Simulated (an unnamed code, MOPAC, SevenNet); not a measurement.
## 3C-SiC: properties by level of theory

Reference values: lattice constant a 4.346 Å (measured, static lattice: zero-point anharmonic expansion removed, our sources range from 4.341 to 4.348; as tabulated in Mejia-Rodriguez and Trickey (2018), arXiv:1807.09216); zone-centre TO phonon frequency 796 cm⁻¹ (measured, temperature not stated, not corrected to a static lattice; as tabulated in Wang et al. (1996), arXiv:mtrl-th/9510002); elastic constant C11 390 GPa (measured, temperature not stated, not corrected to a static lattice; as tabulated in Råsander and Moram (2015), arXiv:1505.02379); elastic constant C44 256 GPa (measured, temperature not stated, no zero-point or thermal correction; as tabulated in Råsander and Moram (2015), arXiv:1505.02379).

```
level (code)                             lattice constant a (Å)  TO(Γ) frequency (cm⁻¹)  elastic constant C11 (GPa)  elastic constant C44 (GPa)
---------------------------------------  ----------------------  ----------------------  --------------------------  --------------------------
PM7 semi-empirical Hartree-Fock (MOPAC)                   4.482                     799                         391                         156
SevenNet-0                                                4.378                     720                         303                         165
PBE (unnamed code)                                              4.380                     775                         384                         239
revPBE (unnamed code)                                           4.396                     769                         377                         235
PBE-D3(BJ) (unnamed code)                                       4.349                     794                         393                         248
r²SCAN (unnamed code)                                           4.356                     798                         414                         261
```

Differences from the reference values (errors of the level alone only where the reference is corrected to a static lattice):

```
level                                    lattice constant a (%)  zone-centre TO phonon frequency (%)  elastic constant C11 (%)  elastic constant C44 (%)
---------------------------------------  ----------------------  -----------------------------------  ------------------------  ------------------------
PM7 semi-empirical Hartree-Fock (MOPAC)                   +3.13                                 +0.4                      +0.3                       -39
SevenNet-0                                                +0.74                                 -9.5                       -22                       -36
PBE                                                       +0.78                                 -2.6                      -1.5                      -6.6
revPBE                                                    +1.15                                 -3.4                      -3.3                      -8.2
PBE-D3(BJ)                                                +0.07                                 -0.3                      +0.8                      -3.1
r²SCAN                                                    +0.23                                 +0.3                      +6.2                      +2.0
```

Nearest: lattice constant a, PBE-D3(BJ); zone-centre TO phonon frequency, not ranked (reference at unstated temperature, not corrected to a static lattice); elastic constant C11, not ranked (reference at room or unstated temperature); elastic constant C44, not ranked (reference at room or unstated temperature).

Machine-learned potentials (SevenNet-0) are trained on DFT data: a solid inside that data is no test of them.

Caveats: the dispersion coefficients are held fixed in the derivatives (PBE-D3(BJ)); the method was fitted mainly to molecules (PM7 semi-empirical Hartree-Fock (MOPAC)); the run uses a supercell at the zone centre in place of a k mesh (PM7 semi-empirical Hartree-Fock (MOPAC)). The unnamed code's density-functional and Hartree–Fock values are scalar-relativistic unless marked +SOC, with PAW data made under PBE.

Differences are worked out from the printed values.

The unnamed code is a first-principles code.
